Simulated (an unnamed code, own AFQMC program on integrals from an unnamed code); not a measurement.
**B₂+ (doublet): AFQMC on the coupled-cluster ladder, cc-pVQZ**

How near does AFQMC come to the top of the ladder for B₂+ (doublet)?

Computed with the unnamed code, Gaussian basis, and an in-house AFQMC program on its integrals; all values are calculated. Level: cc-pVQZ, frozen cores.

Plan: PBE (unrestricted); CCSD(T) on UHF; r2SCAN (unrestricted); CCSDT(Q) on UHF; PBE0 (unrestricted); CCSD(T) on UHF; B3LYP (unrestricted); CCSD(T) on UHF; wB97M-V (unrestricted); B2PLYP (unrestricted); Phaseless AFQMC, CISD trial on UHF; Phaseless AFQMC, single-determinant trial on UHF.

4 further runs of the same task are left out: 1 for a known fault of the program, 3 that didn't finish.

**1. What is computed**

The geometry is a PBE0/def2-TZVP stationary point (not a proven minimum) of the parent state, kept for this charge and spin.

2 atoms, charge 1, spin multiplicity 2.

Atoms are counted from 1 here; the program's logs count them from 0.

Bond lengths: B1–B2 1.641 Å.

**2. PBE (unrestricted)**

File in.yaml:

```yaml
crystal:
  periodic: [false, false, false]
  atoms:
    - {symbol: B, position_ang: [0.000000, 0.000000, 0.000000]}
    - {symbol: B, position_ang: [0.000000, 0.000000, 1.640578]}
basis:
  gaussian: {orbitals: cc-pVQZ}
total_charge: 1
magnetization: {spin_polarized: true, initial_magnetization: 1}
hamiltonian: {xc: {name: PBE}}
output: {orbitals: {seedname: orbitals}}
```

Started as:

```
> dft run in.yaml --threads 1 --pin off --events-out ev --progress --plain --max-ram 5632MiB --backend cpu
```

Output:

```text
Functional definition: PBE
  name "PBE"
  cite "Perdew, Burke & Ernzerhof, Phys. Rev. Lett. 77, 3865 (1996) doi:10.1103/PhysRevLett.77.3865"
  parent pbe
  parameter kappa = 0.804
  parameter beta = 0.06672455060314922
  exchange = pbe_x(kappa = kappa, mu = beta*pi^2/3)
  correlation = pbe_c(beta = beta)
332 factors; their error is unknown
mean field evaluation 1: about -1331.7753 eV, gradient 1.3e1 eV
mean field evaluation 2: about -1332.3720 eV, gradient 8.9e0 eV
mean field evaluation 4: about -1332.9891 eV, gradient 8.8e-2 eV
mean field evaluation 8: about -1332.9823 eV, gradient 2.6e-2 eV
mean field evaluation 16: about -1333.0642 eV, gradient 5.8e-1 eV
mean field evaluation 32: about -1333.0340 eV, gradient 2.5e-2 eV
mean field evaluation 64: about -1332.9823 eV, gradient 2.1e-4 eV
mean field evaluation 96: about -1332.2075 eV, gradient 2.3e-5 eV
mean field evaluation 128: about -1332.8951 eV, gradient 3.5e0 eV
mean field evaluation 160: about -1331.9911 eV, gradient 4.7e-1 eV
mean field evaluation 192: about -1332.6448 eV, gradient 6.2e0 eV
mean field -1333.18478115 eV, -48.9936370420 hartree, gradient 1.4e-5 eV, S^2 1.350359; 21 other end points of the search recorded, 0 dependent functions left out
reference -1333.18482125 eV, -48.9936385159 hartree; 5, 4 occupied and 105, 106 virtual orbitals, 332 factors
Total energy: -1333.18482125 eV, -48.9936385159 hartree
```

Run time: 9 s. Hardware: 1 thread of AMD EPYC 7R13 (Zen 3), shared host; peak memory 1.9 GiB.

From the report: ⟨S²⟩ of the determinant 1.350 (pure doublet: 0.75). The determinant is far from a pure spin state, so its energy mixes those of several spin states (harmless only where they are near-degenerate, as at dissociation).

**3. CCSD(T) on UHF**

Changes to in.yaml since step 2:

```diff
@@ -9,3 +9,2 @@
 magnetization: {spin_polarized: true, initial_magnetization: 1}
-hamiltonian: {xc: {name: PBE}}
-output: {orbitals: {seedname: orbitals}}
+correlation: {method: ccsd_t, electrons: outside_noble_gas, hamiltonian_folder: ham}
```

Started as:

```
> dft run in.yaml --threads 1 --pin off --events-out ev --progress --plain --max-ram 16896MiB --backend cuda --devices 0, --max-vram 18GiB
```

Output, shortened:

```text
Functional definition: HF
  name "HF"
  cite "Fock, Z. Phys. 61, 126 (1930) doi:10.1007/BF01340294"
  parent pbe
[...]
680 factors; integrals over basis functions are off by at most 1.3e-3 eV
[...]
mean field -1328.99276350 eV, -48.8395832351 hartree, gradient 1.1e-6 eV, S^2 1.676373; 23 other end points of the search recorded, 0 dependent functions left out
determinant -1328.99276350 eV, -48.8395832351 hartree, with singles and doubles -1331.82963451 eV, -48.9438363217 hartree
determinant -1328.37568417 eV, -48.8169059880 hartree, with singles and doubles -1331.32410387 eV, -48.9252584135 hartree
determinant -1328.36772131 eV, -48.8166133581 hartree, with singles and doubles -1331.37217657 eV, -48.9270250525 hartree
determinant -1328.04645218 eV, -48.8048069353 hartree, with singles and doubles -1330.97756500 eV, -48.9125233446 hartree
[...]
determinant -1328.36772131 eV, -48.8166133581 hartree, with singles and doubles -1331.30802861 eV, -48.9246676585 hartree
determinant -1327.62594612 eV, -48.7893536227 hartree, with singles and doubles -1331.36769353 eV, -48.9268603038 hartree
determinant -1327.10472605 eV, -48.7701991384 hartree, with singles and doubles -1332.01261285 eV, -48.9505606516 hartree
2 core orbitals not correlated: weight in the atoms' cores, before any rotation towards them, 1.000 or more for the frozen orbitals, at most 0.000 for the correlated occupied ones
reference -1328.99276350 eV, -48.8395832351 hartree; 3, 2 occupied and 105, 106 virtual orbitals, 680 factors
second order -2.02035685 eV of doubles, -0.00000000 eV of singles
cycle   1  -2.83502300 eV  change    9.1e-7 eV  update   4.3e-6
perturbative correction -0.19702273 eV, -0.0072404518 hartree
WARN: the results are in doubt because among natural orbitals full CI differs from the method by -0.159 eV
Total energy: -1332.02480923 eV, -48.9510088605 hartree
In doubt: among natural orbitals full CI differs from the method by -0.159 eV
```

Wall time 12 s (1 × NVIDIA H100 80GB HBM3 with 1 thread of AMD EPYC 7R13 (Zen 3), shared host); peak host memory 1.9 GiB.

From the report: ⟨S²⟩ of the determinant 1.676 (pure doublet: 0.75); correlation -3.0320 eV; T1 0.078; largest double amplitude 0.19. The determinant is far from a pure spin state, so its energy mixes those of several spin states (harmless only where they are near-degenerate, as at dissociation). Mind the lines of doubt at the end of the log.

This run also writes the integrals to the folder ham.

**4. r2SCAN (unrestricted)**

Changes to in.yaml since step 3:

```diff
@@ -9,2 +9,2 @@
 magnetization: {spin_polarized: true, initial_magnetization: 1}
-correlation: {method: ccsd_t, electrons: outside_noble_gas, hamiltonian_folder: ham}
+hamiltonian: {xc: {name: r2SCAN}}
```

Started as:

```
> dft run in.yaml --threads 1 --pin off --events-out ev --progress --plain --max-ram 5632MiB --backend cpu
```

Output, shortened:

```text
Functional definition: r2SCAN
  name "r2SCAN"
  cite "Furness, Kaplan, Ning, Perdew & Sun, J. Phys. Chem. Lett. 11, 8208 (2020) doi:10.1021/acs.jpclett.0c02405"
  cite "Furness, Kaplan, Ning, Perdew & Sun, J. Phys. Chem. Lett. 11, 9248 (2020) doi:10.1021/acs.jpclett.0c03077"
  parent r2scan
[...]
332 factors; their error is unknown
[...]
mean field -1334.68621657 eV, -49.0488137761 hartree, gradient 2.2e-5 eV, S^2 1.523157; 14 other end points of the search recorded, 0 dependent functions left out
reference -1334.68623232 eV, -49.0488143551 hartree; 5, 4 occupied and 105, 106 virtual orbitals, 332 factors
Total energy: -1334.68623232 eV, -49.0488143551 hartree
```

Wall time 18 s (1 thread of AMD EPYC 7R13 (Zen 3), shared host); peak memory 1.9 GiB.

From the report: ⟨S²⟩ of the determinant 1.523 (pure doublet: 0.75). The determinant is far from a pure spin state, so its energy mixes those of several spin states (harmless only where they are near-degenerate, as at dissociation).

**5. CCSDT(Q) on UHF**

Changes to in.yaml since step 4:

```diff
@@ -9,2 +9,2 @@
 magnetization: {spin_polarized: true, initial_magnetization: 1}
-hamiltonian: {xc: {name: r2SCAN}}
+correlation: {method: ccsdt_q, electrons: outside_noble_gas}
```

Started as:

```
> dft run in.yaml --threads 1 --pin off --events-out ev --progress --plain --max-ram 16896MiB --backend cuda --devices 0, --max-vram 18GiB
```

Output, shortened:

```text
Functional definition: HF
  name "HF"
  cite "Fock, Z. Phys. 61, 126 (1930) doi:10.1007/BF01340294"
  parent pbe
[...]
1298 factors; integrals over basis functions are off by at most 1.5e-7 eV
[...]
mean field -1328.99276364 eV, -48.8395832403 hartree, gradient 1.7e-6 eV, S^2 1.676373; 23 other end points of the search recorded, 0 dependent functions left out
determinant -1328.99276364 eV, -48.8395832403 hartree, with singles and doubles -1331.82963898 eV, -48.9438364859 hartree
determinant -1328.37568419 eV, -48.8169059886 hartree, with singles and doubles -1331.32411076 eV, -48.9252586664 hartree
determinant -1328.36772136 eV, -48.8166133599 hartree, with singles and doubles -1331.37217991 eV, -48.9270251753 hartree
determinant -1328.04645211 eV, -48.8048069327 hartree, with singles and doubles -1330.97757072 eV, -48.9125235551 hartree
[...]
determinant -1328.36772136 eV, -48.8166133599 hartree, with singles and doubles -1331.30802840 eV, -48.9246676505 hartree
determinant -1327.62594598 eV, -48.7893536175 hartree, with singles and doubles -1331.36769400 eV, -48.9268603209 hartree
determinant -1327.10472643 eV, -48.7701991525 hartree, with singles and doubles -1332.01262158 eV, -48.9505609725 hartree
2 core orbitals not correlated: weight in the atoms' cores, before any rotation towards them, 1.000 or more for the frozen orbitals, at most 0.000 for the correlated occupied ones
reference -1328.99276364 eV, -48.8395832403 hartree; 3, 2 occupied and 105, 106 virtual orbitals, 1298 factors
second order -2.02036058 eV of doubles, -0.00000000 eV of singles
cycle   1  -2.37830557 eV  change   -3.6e-1 eV  update   6.9e-2
[...]
cycle  31  -3.23327720 eV  change    1.5e-7 eV  update   3.1e-7
perturbative correction -0.04701042 eV, -0.0017276011 hartree
WARN: these amplitudes may be one of several solutions (largest doubles amplitude 0.50, level shift 0.00 eV)
Total energy: -1332.27305126 eV, -48.9601315867 hartree
```

Run time: 18 s. Hardware: 1 × NVIDIA H100 80GB HBM3 with 1 thread of AMD EPYC 7R13 (Zen 3), shared host; peak host memory 1.9 GiB.

From the report: ⟨S²⟩ of the determinant 1.676 (pure doublet: 0.75); correlation -3.2803 eV; T1 0.152; largest double amplitude 0.50. The determinant is far from a pure spin state, so its energy mixes those of several spin states (harmless only where they are near-degenerate, as at dissociation). The report flags that the cluster equations may have other roots.

**6. PBE0 (unrestricted)**

Changes to in.yaml since step 5:

```diff
@@ -9,2 +9,3 @@
 magnetization: {spin_polarized: true, initial_magnetization: 1}
-correlation: {method: ccsdt_q, electrons: outside_noble_gas}
+hamiltonian: {xc: {name: PBE0}}
+output: {orbitals: {seedname: orbitals}}
```

Started as:

```
> dft run in.yaml --threads 1 --pin off --events-out ev --progress --plain --max-ram 5632MiB --backend cpu
```

Output, shortened:

```text
Functional definition: PBE0
  name "PBE0"
  cite "Adamo & Barone, J. Chem. Phys. 110, 6158 (1999) doi:10.1063/1.478522"
  cite "Perdew, Burke & Ernzerhof, Phys. Rev. Lett. 77, 3865 (1996) doi:10.1103/PhysRevLett.77.3865"
  parent pbe
[...]
342 factors; their error is unknown
[...]
mean field -1333.48001576 eV, -49.0044867141 hartree, gradient 2.4e-5 eV, S^2 1.491426; 9 other end points of the search recorded, 0 dependent functions left out
reference -1333.48004657 eV, -49.0044878460 hartree; 5, 4 occupied and 105, 106 virtual orbitals, 342 factors
Total energy: -1333.48004657 eV, -49.0044878460 hartree
```

Run time: 6.5 s. Hardware: 1 thread of AMD EPYC 7R13 (Zen 3), shared host; peak memory 1.9 GiB.

From the report: ⟨S²⟩ of the determinant 1.491 (pure doublet: 0.75). The determinant is far from a pure spin state, so its energy mixes those of several spin states (harmless only where they are near-degenerate, as at dissociation).

**7. CCSD(T) on UHF**

File in.yaml:

```yaml
crystal:
  periodic: [false, false, false]
  atoms:
    - {symbol: B, position_ang: [0.000000, 0.000000, 0.000000]}
    - {symbol: B, position_ang: [0.000000, 0.000000, 1.640578]}
basis:
  gaussian: {orbitals: def2-TZVPP}
total_charge: 1
magnetization: {spin_polarized: true, initial_magnetization: 1}
correlation: {method: ccsd_t, electrons: outside_noble_gas}
```

Started as:

```
> dft run in.yaml --threads 1 --pin off --events-out ev --progress --plain --max-ram 16896MiB --backend cuda --devices 0, --max-vram 18GiB
```

Output, shortened:

```text
Functional definition: HF
  name "HF"
  cite "Fock, Z. Phys. 61, 126 (1930) doi:10.1007/BF01340294"
  parent pbe
[...]
392 factors; integrals over basis functions are off by at most 8.0e-4 eV
[...]
mean field -1328.95375910 eV, -48.8381498497 hartree, gradient 1.8e-6 eV, S^2 1.676377; 25 other end points of the search recorded, 0 dependent functions left out
determinant -1328.95375910 eV, -48.8381498497 hartree, with singles and doubles -1331.62397447 eV, -48.9362784547 hartree
determinant -1328.33352035 eV, -48.8153564962 hartree, with singles and doubles -1331.11279854 eV, -48.9174930858 hartree
determinant -1328.32558760 eV, -48.8150649729 hartree, with singles and doubles -1331.16177864 eV, -48.9192930710 hartree
determinant -1328.00598067 eV, -48.8033196348 hartree, with singles and doubles -1330.76657417 eV, -48.9047695749 hartree
[...]
determinant -1328.32558760 eV, -48.8150649729 hartree, with singles and doubles -1331.12952938 eV, -48.9181079327 hartree
determinant -1327.58466956 eV, -48.7878367372 hartree, with singles and doubles -1331.18483745 eV, -48.9201404668 hartree
determinant -1327.06578479 eV, -48.7687680736 hartree, with singles and doubles -1331.78674864 eV, -48.9422602952 hartree
2 core orbitals not correlated: weight in the atoms' cores, before any rotation towards them, 1.000 or more for the frozen orbitals, at most 0.000 for the correlated occupied ones
reference -1328.95375910 eV, -48.8381498497 hartree; 3, 2 occupied and 57, 58 virtual orbitals, 392 factors
second order -1.84848558 eV of doubles, -0.00000000 eV of singles
cycle   1  -2.70455317 eV  change    3.4e-7 eV  update   3.2e-6
perturbative correction -0.18376103 eV, -0.0067530931 hartree
WARN: the results are in doubt because among natural orbitals full CI differs from the method by -0.159 eV
Total energy: -1331.84207329 eV, -48.9442934385 hartree
In doubt: among natural orbitals full CI differs from the method by -0.159 eV
```

It took 6.5 s on 1 × NVIDIA H100 80GB HBM3 with 1 thread of AMD EPYC 7R13 (Zen 3), shared host; peak host memory 1.9 GiB.

From the report: ⟨S²⟩ of the determinant 1.676 (pure doublet: 0.75); correlation -2.8883 eV; T1 0.078; largest double amplitude 0.19. The determinant is far from a pure spin state, so its energy mixes those of several spin states (harmless only where they are near-degenerate, as at dissociation). The program marks this result as in doubt; its last lines say why.

**8. B3LYP (unrestricted)**

File in.yaml:

```yaml
crystal:
  periodic: [false, false, false]
  atoms:
    - {symbol: B, position_ang: [0.000000, 0.000000, 0.000000]}
    - {symbol: B, position_ang: [0.000000, 0.000000, 1.640578]}
basis:
  gaussian: {orbitals: cc-pVQZ}
total_charge: 1
magnetization: {spin_polarized: true, initial_magnetization: 1}
hamiltonian: {xc: {name: B3LYP}}
```

Started as:

```
> dft run in.yaml --threads 1 --pin off --events-out ev --progress --plain --max-ram 5632MiB --backend cpu
```

Output, shortened:

```text
Functional definition: B3LYP
  name "B3LYP"
  cite "Stephens, Devlin, Chabalowski & Frisch, J. Phys. Chem. 98, 11623 (1994) doi:10.1021/j100096a001"
  cite "Becke, Phys. Rev. A 38, 3098 (1988) doi:10.1103/PhysRevA.38.3098"
  cite "Lee, Yang & Parr, Phys. Rev. B 37, 785 (1988) doi:10.1103/PhysRevB.37.785"
  cite "Vosko, Wilk & Nusair, Can. J. Phys. 58, 1200 (1980) doi:10.1139/p80-159"
[...]
332 factors; their error is unknown
[...]
mean field -1335.65478119 eV, -49.0844078695 hartree, gradient 2.8e-5 eV, S^2 1.429223; 8 other end points of the search recorded, 0 dependent functions left out
reference -1335.65497769 eV, -49.0844150906 hartree; 5, 4 occupied and 105, 106 virtual orbitals, 332 factors
Total energy: -1335.65497769 eV, -49.0844150906 hartree
```

Run time: 6.5 s. Hardware: 1 thread of AMD EPYC 7R13 (Zen 3), shared host; peak memory 1.9 GiB.

From the report: ⟨S²⟩ of the determinant 1.429 (pure doublet: 0.75). The determinant is far from a pure spin state, so its energy mixes those of several spin states (harmless only where they are near-degenerate, as at dissociation).

**9. CCSD(T) on UHF**

Changes to in.yaml since step 8:

```diff
@@ -6,5 +6,5 @@
 basis:
-  gaussian: {orbitals: cc-pVQZ}
+  gaussian: {orbitals: "def2-QZVPP.json"}
 total_charge: 1
 magnetization: {spin_polarized: true, initial_magnetization: 1}
-hamiltonian: {xc: {name: B3LYP}}
+correlation: {method: ccsd_t, electrons: outside_noble_gas}
```

Started as:

```
> dft run in.yaml --threads 1 --pin off --events-out ev --progress --plain --max-ram 16896MiB --backend cuda --devices 0, --max-vram 18GiB
```

Output, shortened:

```text
Functional definition: HF
  name "HF"
  cite "Fock, Z. Phys. 61, 126 (1930) doi:10.1007/BF01340294"
  parent pbe
[...]
698 factors; integrals over basis functions are off by at most 1.3e-3 eV
[...]
mean field -1329.00120069 eV, -48.8398932959 hartree, gradient 2.9e-6 eV, S^2 1.676545; 25 other end points of the search recorded, 0 dependent functions left out
determinant -1329.00120069 eV, -48.8398932959 hartree, with singles and doubles -1331.82921422 eV, -48.9438208763 hartree
determinant -1328.38389384 eV, -48.8172076877 hartree, with singles and doubles -1331.32451148 eV, -48.9252733926 hartree
determinant -1328.37600115 eV, -48.8169176365 hartree, with singles and doubles -1331.37228275 eV, -48.9270289546 hartree
determinant -1328.05520640 eV, -48.8051286470 hartree, with singles and doubles -1330.97914432 eV, -48.9125813837 hartree
[...]
determinant -1328.37600115 eV, -48.8169176365 hartree, with singles and doubles -1331.30511113 eV, -48.9245604430 hartree
determinant -1327.63339480 eV, -48.7896273567 hartree, with singles and doubles -1331.36364378 eV, -48.9267114781 hartree
determinant -1327.11119378 eV, -48.7704368233 hartree, with singles and doubles -1332.00942324 eV, -48.9504434358 hartree
2 core orbitals not correlated: weight in the atoms' cores, before any rotation towards them, 1.000 or more for the frozen orbitals, at most 0.000 for the correlated occupied ones
reference -1329.00120069 eV, -48.8398932959 hartree; 3, 2 occupied and 109, 110 virtual orbitals, 698 factors
second order -2.00884238 eV of doubles, -0.00000000 eV of singles
cycle   1  -2.82485794 eV  change    8.4e-7 eV  update   4.1e-6
perturbative correction -0.19597059 eV, -0.0072017862 hartree
WARN: the results are in doubt because among natural orbitals full CI differs from the method by -0.159 eV
Total energy: -1332.02202921 eV, -48.9509066965 hartree
In doubt: among natural orbitals full CI differs from the method by -0.159 eV
```

Wall time 10 s (1 × NVIDIA H100 80GB HBM3 with 1 thread of AMD EPYC 7R13 (Zen 3), shared host); peak host memory 1.9 GiB.

From the report: ⟨S²⟩ of the determinant 1.677 (pure doublet: 0.75); correlation -3.0208 eV; T1 0.078; largest double amplitude 0.18. The determinant is far from a pure spin state, so its energy mixes those of several spin states (harmless only where they are near-degenerate, as at dissociation). The program marks this result as in doubt; its last lines say why.

**10. wB97M-V (unrestricted)**

File in.yaml:

```yaml
crystal:
  periodic: [false, false, false]
  atoms:
    - {symbol: B, position_ang: [0.000000, 0.000000, 0.000000]}
    - {symbol: B, position_ang: [0.000000, 0.000000, 1.640578]}
basis:
  gaussian: {orbitals: cc-pVQZ}
total_charge: 1
magnetization: {spin_polarized: true, initial_magnetization: 1}
hamiltonian: {xc: {name: wB97M-V}}
output: {orbitals: {seedname: orbitals}}
```

Started as:

```
> dft run in.yaml --threads 1 --pin off --events-out ev --progress --plain --max-ram 5632MiB --backend cpu
```

Output, shortened:

```text
Functional definition: wB97M-V
  name "wB97M-V"
  cite "Mardirossian & Head-Gordon, J. Chem. Phys. 144, 214110 (2016) doi:10.1063/1.4952647"
  cite "Becke, J. Chem. Phys. 107, 8554 (1997) doi:10.1063/1.475007"
  cite "Vydrov & Van Voorhis, J. Chem. Phys. 133, 244103 (2010) doi:10.1063/1.3521275"
  # Of w^i u^j: cxij and so on, Table III.
[...]
  gx(w, u) = 1 - cx + cx01*u + cx10*w
  gss(w, u) = css00 + css04*u^4 + css10*w + css20*w^2 + css43*w^4*u^3
  gos(w, u) = cos00 + cos10*w + (cos20 + cos21*u)*w^2 + (cos60 + cos61*u)*w^6
[...]
      + integral(e_c_pw_mod_opposite_spin*gos(b97_w_opposite, b97_u_opposite)) + vv10(b, c)
332 factors; their error is unknown
124 factors; integrals over basis functions are off by at most 2.4e-5 eV
[...]
mean field -1334.79610497 eV, -49.0528521002 hartree, gradient 2.4e-5 eV, S^2 1.394251; 7 other end points of the search recorded, 0 dependent functions left out
reference -1334.79614555 eV, -49.0528535916 hartree; 5, 4 occupied and 105, 106 virtual orbitals, 332 factors
Total energy: -1334.79614555 eV, -49.0528535916 hartree
```

Wall time 11 s (1 thread of AMD EPYC 7R13 (Zen 3), shared host); peak memory 1.9 GiB.

From the report: ⟨S²⟩ of the determinant 1.394 (pure doublet: 0.75). The determinant is far from a pure spin state, so its energy mixes those of several spin states (harmless only where they are near-degenerate, as at dissociation).

**11. B2PLYP (unrestricted)**

Changes to in.yaml since step 10:

```diff
@@ -9,3 +9,3 @@
 magnetization: {spin_polarized: true, initial_magnetization: 1}
-hamiltonian: {xc: {name: wB97M-V}}
-output: {orbitals: {seedname: orbitals}}
+hamiltonian: {xc: {name: B2PLYP}}
+correlation: {electrons: outside_noble_gas}
```

The command is unchanged.

Output, shortened:

```text
Functional definition: B2PLYP
  name "B2PLYP"
  cite "Grimme, J. Chem. Phys. 124, 034108 (2006) doi:10.1063/1.2148954"
  cite "Becke, Phys. Rev. A 38, 3098 (1988) doi:10.1103/PhysRevA.38.3098"
  cite "Lee, Yang & Parr, Phys. Rev. B 37, 785 (1988) doi:10.1103/PhysRevB.37.785"
[...]
680 factors; integrals over basis functions are off by at most 1.3e-3 eV
[...]
mean field -1333.37977110 eV, -49.0008027908 hartree, gradient 2.7e-6 eV, S^2 1.579840; 12 other end points of the search recorded, 0 dependent functions left out
2 core orbitals not correlated: weight in the atoms' cores, before any rotation towards them, 1.000 or more for the frozen orbitals, at most 0.000 for the correlated occupied ones
reference -1333.37989559 eV, -49.0008073657 hartree; 3, 2 occupied and 105, 106 virtual orbitals, 680 factors
second order -2.79802544 eV of doubles, -0.00000000 eV of singles
Total energy: -1334.13536246 eV, -49.0285702610 hartree
```

Run time: 8.5 s. Hardware: 1 thread of AMD EPYC 7R13 (Zen 3), shared host; peak memory 1.9 GiB.

From the report: ⟨S²⟩ of the determinant 1.580 (pure doublet: 0.75). The determinant is far from a pure spin state, so its energy mixes those of several spin states (harmless only where they are near-degenerate, as at dissociation).

[end of part 1 of 2]
